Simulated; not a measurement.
TiPbO3 in space group P4mm (No. 99; Pb on 1a, Ti on 1b, O on 1b, O on 2c), plane-wave PAW PBE, all energies at zero smearing, with the estimated change up to a 700 eV cutoff added, with one set of potentials and settings (totals compare only within such a set). Cell of 5 atoms (1 Pb, 1 Ti, 3 O): -16112.577 eV.

| element | reference phase | E (eV/atom) |
|---|---|---|
| Pb | Fm-3m, 1 atoms in the cell | -11906.4191 |
| Ti | P6/mmm, 3 atoms in the cell | -2499.6739 |
| O | C2/m, 4 atoms in the cell, spin-polarised | -565.0000 |

Formation energy per atom, worked out: (-16112.577 − 1×(-11906.4191) − 1×(-2499.6739) − 3×(-565.0000))/5 = -2.297 eV/atom (-222 kJ per mol of atoms), at 0 K, without zero-point energy or fitted corrections.

Measured, for comparison: ΔH_f (eV/atom) -2.48 [room temperature; 298 K; as given in arXiv:1811.08952] against -2.30. The calculation is for a static lattice.

Its axis ratio c/a = 1.25 departs by over 6 % from that of the usual cell of this phase: another minimum, or an error of the functional. The PBE relaxation kept the symmetry of its start; phonons on a q-mesh show no instability. The run is not spin-polarised. The references are the lowest solids computed at this level, not always the standard phases (solids in place of the gases). Spin–orbit coupling is left out wherever it is not named.

Potentials: the later of the program's two PAW sets.
